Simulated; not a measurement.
With the unnamed program at the r²SCAN+D4 level (PAW), Cd in the hcp (Mg type) structure (P6_3/mmc) relaxes to a = 2.979 Å, c = 5.553 Å. Cd has 12 nearest neighbours from 2.98 Å (anticuboctahedral).

Electronic character: metallic (no gap).

The bulk modulus is 50.8 GPa. The relaxed-ion elastic constants in GPa are C11 = 108, C12 = 51.0, C13 = 46.1, C33 = 44.5, C44 = 18.8. The elastic constants imply a Debye temperature near 177 K.

Measured, for comparison: V (Å³/atom) 21.01 [static lattice; 0 K; as given in K. Lejaeghere, V. Van Speybroeck, G. Van Oost et al., Critical reviews in solid state and materials sciences (2013), arXiv:1204.2733] against 21.33; B₀ (GPa) 53.8 [static lattice; 0 K; as given in Vázquez-Parga, Fernández-Martínez, Viñes, J. Chem. Theory Comput. (2023), doi:10.1021/acs.jctc.3c00612] against 50.8; C11 (GPa) 114 [temperature not stated; as given in Daniel N. Blaschke, Materials (2019), arXiv:1902.02451] against 108. The calculation is for a static lattice.

The r²SCAN+D4 relaxation kept the symmetry of its start. The pairwise dispersion correction was not fitted to metals. As this level gives no gap, shear constants depend on the k-mesh and smearing (Fermi–Dirac, 0.1 eV here). Axis ratios of metals converge slowly with the k-mesh, so a and c are less sure than the volume. On the denser mesh and wider smearing of the elastic run this cell carries a stress of 0.6 GPa. Scalar-relativistic: spin–orbit coupling is off unless named, which matters more the heavier the elements.

Potentials: the later of the program's two PAW sets.
